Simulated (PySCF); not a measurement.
Someone meant to run B3LYP/6-31G, IEF-PCM(water) (PySCF) on C$_{2}$H$_{5}$O$_{2}$, charge +1, singlet, at the geometry of the source list.

The PySCF input:
```python
from pyscf import gto, scf, dft, solvent

mol = gto.Mole()
mol.atom = '''
    C    -0.07943100    0.61048000   -0.06917100
    O     0.08695300    1.81600400   -0.06917100
    O    -1.31588000    0.04088400   -0.06917100
    H    -1.94707700    0.78950200   -0.06917100
    C     0.99434500   -0.43682800   -0.06917100
    H     1.96875800    0.04778500   -0.06917100
    H     0.88923000   -1.07243300    0.81257600
    H     0.88923000   -1.07243300   -0.95091800
    H    -1.48613000   -0.72296300    0.55336600
'''
mol.basis = '6-31g'
mol.charge = 1
mol.verbose = 4
mol.build()

mf = dft.RKS(mol)
mf.xc = 'b3lyp'
mf = mf.PCM()
mf.with_solvent.method = 'IEF-PCM'
mf.with_solvent.eps = 'water'
mf.kernel()
```

Output, abridged:

```
level_shift factor = 0
DIIS = <class 'pyscf.scf.diis.CDIIS'>
diis_start_cycle = 1
diis_space = 8
diis_damp = 0
SCF conv_tol = 1e-09
SCF conv_tol_grad = None
SCF max_cycles = 50
direct_scf = True
direct_scf_tol = 1e-13
XC library pyscf.dft.libxc version 7.1.2
    S. Lehtola, C. Steigemann, M. J. T. Oliveira, and M. A. L. Marques,  SoftwareX 7, 1–5 (2018)
XC functionals = b3lyp
    P. J. Stephens, F. J. Devlin, C. F. Chabalowski, and M. J. Frisch,  J. Phys. Chem. 98, 11623 (1994)
radial grids:
    Treutler-Ahlrichs [JCP 102, 346 (1995); DOI:10.1063/1.469408] (M4) radial grids

becke partition: Becke, JCP 88, 2547 (1988); DOI:10.1063/1.454033
pruning grids: <function nwchem_prune>
grids dens level: 3
symmetrized grids: False
atomic radii adjust function: <function treutler_atomic_radii_adjust>
small_rho_cutoff = 0
******** <class 'pyscf.solvent.pcm.PCM'> (In testing) ********

WARN: PCM is an experimental feature. It is still in testing.
Features and APIs may be changed in the future.

lebedev_order = 29 (302 grids per sphere)
eps = water
frozen = False
Set gradient conv threshold to 3.16228e-05
Initial guess from minao.
tot grids = 105440
Traceback (most recent call last):
  File "input.py", line 25, in <module>
  File "<string>", line 2, in kernel
  File "site-packages/pyscf/scf/hf.py", line 2099, in scf
  File "site-packages/pyscf/scf/hf.py", line 132, in kernel
  File "site-packages/pyscf/solvent/_attach_solvent.py", line 88, in get_veff
  File "site-packages/pyscf/solvent/ddcosmo.py", line 764, in kernel
  File "site-packages/pyscf/solvent/pcm.py", line 470, in _get_vind
  File "site-packages/pyscf/solvent/pcm.py", line 433, in build
TypeError: unsupported operand type(s) for -: 'str' and 'float'
```

**Question.** Diagnose this run.

**Answer.** Eps was given the solvent's name. The program stops before any SCF cycle: `TypeError: unsupported operand type(s) for -: 'str' and 'float'`. Mend: 78.3553.
```diff
 mf.with_solvent.method = 'IEF-PCM'
-mf.with_solvent.eps = 'water'
+mf.with_solvent.eps = 78.3553
 mf.kernel()
```
The mended run converges to -229.38393 Eh.
